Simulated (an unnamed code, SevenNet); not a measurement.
# How well does each level of theory give the elastic constant C44 of grey tin (α-Sn)?

Reference value: 36.2 GPa (measured, low temperature, not corrected to a static lattice; as tabulated in Tanner et al. (2021), arXiv:2110.11888).

```tsv
level (code)	value (GPa)	cell (Å³/atom)
SevenNet-0 (SevenNet)	13.5	36.64
SevenNet-l3i5 (SevenNet)	6.0	36.82
LDA (unnamed code)	___	33.89
PBE (unnamed code)	25.8	36.84
PBEsol (unnamed code)	___	34.94
r²SCAN (unnamed code)	31.9	35.38
```

Q: Complete the blanks.

A: 
- LDA (unnamed code), value (GPa): 29.8
- PBEsol (unnamed code), value (GPa): 28.0

Differences against the reference: SevenNet-0 -63 %, SevenNet-l3i5 -83 %, LDA -17.7 %, PBE -29 %, PBEsol -23 %, r²SCAN -11.9 %.

Of these levels r²SCAN (-11.9 %) comes nearest. SevenNet-l3i5 (-83 %) lies farthest from it. No level tried lands within 10 %. All 6 levels lie below the reference.

The measured value isn't corrected to a static lattice, so vibrations enter the comparison.  LDA, PBE, PBEsol, r²SCAN: the solid has no gap at this level, which affects its response. Each level is taken at its own relaxed cell. Cutoffs differ between the levels. The unnamed code's density-functional and Hartree–Fock values are scalar-relativistic unless marked +SOC, with PAW data made under PBE.

Machine-learned potentials (SevenNet-0, SevenNet-l3i5) are trained on DFT data, which may include these solids.

Differences are worked out from the printed values.
